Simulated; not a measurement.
# How well does each level of theory give the band gap of chalcopyrite AgInS₂?

Reference value: 1.87 eV (measured, temperature not stated, not corrected to a static lattice, direct or pseudo-direct at Γ; as tabulated in Ghosh et al. (2024), arXiv:2401.16805).

### Question
What do PBEsol, r²SCAN, HSE06, PBE0, r²SCAN0 give, and how far is each from the reference?

### Answer

| level (code) | value (eV) | cell (Å³/atom) | difference (eV) |
|---|---|---|---|
| PBEsol | 0.26 | 23.85 | -1.61 |
| r²SCAN | 0.82 | 24.64 | -1.05 |
| HSE06 | 1.39 | 23.85 | -0.48 |
| PBE0 | 2.02 | 23.85 | +0.15 |
| r²SCAN0 | 2.28 | 23.85 | +0.41 |

Once the reference is moved by up to 0.15 eV (a margin picked here for doubts on the reference and the settings, and for temperature and zero-point motion) and values within 0.03 eV count as equal, the nearest can be PBE0 (+0.15 eV) or HSE06 (-0.48 eV). Among them PBEsol (-1.61 eV) misses by most.

Density-functional gaps are differences of (generalised) Kohn–Sham levels of a static lattice; semilocal ones lie below quasiparticle gaps as a rule. Measured gaps hold zero-point and thermal shifts unless a correction is named. Spin–orbit coupling is included only where a level's name says +SOC; with heavier elements it mostly lowers gaps and can invert bands.  Values are at the PBEsol cell; PBEsol at the level's own relaxed cell; r²SCAN at the level's own equilibrium cell. Cutoffs and k meshes differ between the levels. The program's density-functional and Hartree–Fock values are scalar-relativistic unless marked +SOC, with PAW data made under PBE.

Differences are worked out from the printed values.

The program is a first-principles code.
